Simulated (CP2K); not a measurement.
# PM6 run of SO2F2 (SMILES O=S(=O)(F)F)

Aim: the vertical electron affinity of SO2F2 at PM6, from 2 runs. 

Program for the calculation: CP2K 2026.2.

7 further runs of the same task are left out: 4 that didn't finish, 3 set aside as unsound or not needed.

**Experimental background.**

From NIST CCCBDB, for the gas: dipole moment 1.12 D.

The results are compared with them further down.

### 1 The system as given

SO2F2 has 5 atoms, charge 0, and is taken as a singlet. As SMILES, `O=S(=O)(F)F`. The shape is that of a PBE0-D4/def2-TZVP optimisation.

Bond lengths: O1–S2 1.404 Å, S2–O3 1.404 Å, S2–F4 1.539 Å, S2–F5 1.539 Å. Angles: O1–S2–O3 124.9°, O1–S2–F4 108.1°, O1–S2–F5 108.1°, O3–S2–F4 108.1°, O3–S2–F5 108.1°, F4–S2–F5 95.6°.

### 2 A single-point energy at PM6

File molecule.pdb:

```
HETATM    1 O    MOL A   1      -0.388  -0.151   1.422  1.00  0.00           O
HETATM    2 S    MOL A   1       0.071  -0.097   0.096  1.00  0.00           S
HETATM    3 O    MOL A   1       1.130  -0.862  -0.419  1.00  0.00           O
HETATM    4 F    MOL A   1      -1.141  -0.268  -0.837  1.00  0.00           F
HETATM    5 F    MOL A   1       0.329   1.378  -0.261  1.00  0.00           F
END
```

File job.inp:

```
&FORCE_EVAL
   METHOD QS
   &DFT
      CHARGE 0
      MULTIPLICITY 1
      &QS
         METHOD PM6
         EPS_DEFAULT 1.0E-10
         &SE
            &COULOMB
               CUTOFF [angstrom] 50
               RC_RANGE [angstrom] 0
            &END COULOMB
            &EXCHANGE
               CUTOFF [angstrom] 50
               RC_RANGE [angstrom] 0
            &END EXCHANGE
         &END SE
      &END QS
      &POISSON
         PERIODIC NONE
         POISSON_SOLVER ANALYTIC
      &END POISSON
      &SCF
         SCF_GUESS ATOMIC
         EPS_SCF 1.0E-06
         MAX_SCF 150
         &DIAGONALIZATION
            ALGORITHM STANDARD
         &END DIAGONALIZATION
         &MIXING
            METHOD DIRECT_P_MIXING
            ALPHA 0.4
         &END MIXING
      &END SCF
      &PRINT
         &MOMENTS
            PERIODIC F
            REFERENCE COM
            MAX_MOMENT 1
         &END MOMENTS
         &MO ON
            ENERGIES T
            OCCUPATION_NUMBERS T
            NDIGITS 6
            &EACH
               QS_SCF 0
            &END EACH
            ADD_LAST NUMERIC
         &END MO
         &HIRSHFELD OFF
         &END HIRSHFELD
      &END PRINT
   &END DFT
   &SUBSYS
      &CELL
         ABC [angstrom] 10.3 10.2 10.3
         PERIODIC NONE
      &END CELL
      &TOPOLOGY
         COORD_FILE_NAME molecule.pdb
         COORD_FILE_FORMAT PDB
         CONN_FILE_FORMAT OFF
         &CENTER_COORDINATES
         &END CENTER_COORDINATES
      &END TOPOLOGY
   &END SUBSYS
&END FORCE_EVAL

&GLOBAL
   PROJECT job
   RUN_TYPE ENERGY
   PRINT_LEVEL MEDIUM
&END GLOBAL
```

The run is started by

```
$ OMP_NUM_THREADS=1 cp2k.psmp -i job.inp -o job.out
```

Output:

```text
CP2K| version string:                                       CP2K version 2026.2
[...]
 GLOBAL| Method name                                                        CP2K
[...]
 GLOBAL| Run type                                                         ENERGY
[...]
                             - Atoms:                                          5
[...]
                             - Spherical basis functions:                     25
[...]
 Number of electrons:                                                         32
[...]
     1 P_Mix/Diag. 0.40E+00    0.0     0.99630659       -57.9781769463 -5.80E+01
[...]
    16 DIIS/Diag.  0.19E-06    0.0     0.00000062       -62.4619285434 -1.02E-11
  *** SCF run converged in    16 steps ***
  Core-core repulsion energy [eV]:                           2511.90345441619138
  Core Hamiltonian energy [eV]:                             -2892.48393684223720
  Two-electron integral energy [eV]:                        -2638.19006318104766
  Electronic energy [eV]:                                   -4211.57896843276103
  Total energy [eV]:                                        -1699.67551401656942
  Atomic reference energy [eV]:                              1691.99574048125669
  Heat of formation [kcal/mol]:                              -177.09979898081494
[...]
 SE_DIPOLE| Moment [Debye]          0.57861137      -0.78457200       0.78053280
 SE_DIPOLE| Derivative [a.u.]       0.00000000       0.00000000       0.00000000
 ENERGY| Total FORCE_EVAL ( QS ) energy [hartree]            -62.461928543448572
[...]
```

Run time: 0.26 s. Hardware: 1 thread of Arm Neoverse V1, shared host.

### 3 The doublet anion

molecule.pdb is that of step 2.

File job.inp:

```
&GLOBAL
    PROJECT_NAME job
    RUN_TYPE ENERGY
    PRINT_LEVEL MEDIUM
&END GLOBAL

&FORCE_EVAL
    METHOD QUICKSTEP
    &DFT
        CHARGE -1
        MULTIPLICITY 2
        LSD T
        &QS
            METHOD PM6
            EPS_DEFAULT 1.0E-10
            &SE
                &COULOMB
                    CUTOFF [angstrom] 50
                    RC_RANGE [angstrom] 0
                &END COULOMB
                &EXCHANGE
                    CUTOFF [angstrom] 50
                    RC_RANGE [angstrom] 0
                &END EXCHANGE
            &END SE
        &END QS
        &POISSON
            PERIODIC NONE
            POISSON_SOLVER ANALYTIC
        &END POISSON
        ! SCF settings
        &SCF
            SCF_GUESS ATOMIC
            EPS_SCF 1.0E-06
            MAX_SCF 150
            &DIAGONALIZATION
                ALGORITHM STANDARD
            &END DIAGONALIZATION
            &MIXING
                METHOD DIRECT_P_MIXING
                ALPHA 0.4
            &END MIXING
        &END SCF
        &PRINT
            &MOMENTS
                PERIODIC F
                REFERENCE COM
                MAX_MOMENT 1
            &END MOMENTS
            &MO ON
                ENERGIES T
                OCCUPATION_NUMBERS T
                NDIGITS 6
                &EACH
                    QS_SCF 0
                &END EACH
                ADD_LAST NUMERIC
            &END MO
            &HIRSHFELD OFF
            &END HIRSHFELD
        &END PRINT
    &END DFT
    &SUBSYS
        &CELL
            ABC 10.3 10.2 10.3
            PERIODIC NONE
        &END CELL
        &TOPOLOGY
            COORD_FILE_NAME molecule.pdb
            COORD_FILE_FORMAT PDB
            CONN_FILE_FORMAT OFF
            &CENTER_COORDINATES
            &END CENTER_COORDINATES
        &END TOPOLOGY
    &END SUBSYS
&END FORCE_EVAL
```

The run is started by

```
$ OMP_NUM_THREADS=1 cp2k.psmp -i job.inp -o job.out
```

Output:

```text
CP2K| version string:                                       CP2K version 2026.2
[...]
 GLOBAL| Method name                                                        CP2K
[...]
 GLOBAL| Run type                                                         ENERGY
[...]
                             - Atoms:                                          5
[...]
                             - Spherical basis functions:                     25
[...]
 Number of electrons:                                                         17
[...]
     1 P_Mix/Diag. 0.40E+00    0.0     0.51736617       -58.3422675714 -5.83E+01
[...]
    17 DIIS/Diag.  0.25E-06    0.0     0.00000082       -62.5046515388 -3.19E-11
  *** SCF run converged in    17 steps ***
  Core-core repulsion energy [eV]:                           2511.90345441619138
  Core Hamiltonian energy [eV]:                             -2950.41127557169057
  Two-electron integral energy [eV]:                        -2524.66048937380538
  Electronic energy [eV]:                                   -4212.74152025859257
  Total energy [eV]:                                        -1700.83806584240165
  Atomic reference energy [eV]:                              1691.99574048125669
  Heat of formation [kcal/mol]:                              -203.90888309155895
[...]
 SE_DIPOLE| Moment [Debye]          0.58222780      -0.79137822       0.78581495
 SE_DIPOLE| Derivative [a.u.]       0.00000000       0.00000000       0.00000000
 ENERGY| Total FORCE_EVAL ( QS ) energy [hartree]            -62.504651538793482
[...]
```

Run time: 0.3 s. Hardware: 1 thread of Arm Neoverse V1, shared host.

### 4 Outcome

At PM6:

| quantity | value |
| --- | --- |
| singlet SO2F2: total energy | -62.46193 Eh |
| singlet SO2F2: dipole moment | 1.25 D |
| singlet SO2F2: HOMO energy | -12.95 eV |
| singlet SO2F2: heat of formation | -177.1 kcal/mol |
| doublet anion: total energy | -62.50465 Eh |
| doublet anion: HOMO energy (highest over α and β) | -1.37 eV |
| doublet anion: heat of formation | -203.9 kcal/mol |
| vertical electron affinity (to the doublet anion) | 1.163 eV |

What this shows: At fixed nuclei the extra electron is bound by 1.16 eV (112 kJ/mol). A minimal valence basis can't be trusted even for the sign of an electron affinity. The measured dipole moment is 1.12 D (NIST CCCBDB); the computed value is 0.13 D (12 %) too high.
